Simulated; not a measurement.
## Black phosphorus

Computed with HSE06 (plane waves, PAW).

Run with plane-wave cutoff 500 eV, 8×8×6 k mesh (along the axes of the cell as run), Fermi–Dirac smearing 0.05 eV, scalar-relativistic PAW data made under PBE.

Cell (relaxed at this level):

```
CELL_PARAMETERS angstrom
      1.64561    -5.59639     0.00000
      1.64561     5.59639     0.00000
      0.00000     0.00000     4.52438
ATOMIC_POSITIONS crystal
  P  0.40657 0.59343 0.91259
  P  0.59343 0.40657 0.08741
  P  0.09343 0.90657 0.41259
  P  0.90657 0.09343 0.58741
```

band gap: 0.73 eV (on the SCF k mesh)

Measured, for comparison: band gap 0.35 eV (temperature not stated, not corrected to a static lattice; as tabulated in Das et al. (2018), arXiv:1807.05623). Computed (rounded) less measured: band gap +0.38 eV.

Note: the cell comes from a level without a dispersion term, which matters for the spacing of layers, chains or molecules.

Cost on a shared machine: around 50 core-minutes (rough).

The program is a quantum-chemistry and plane-wave code.
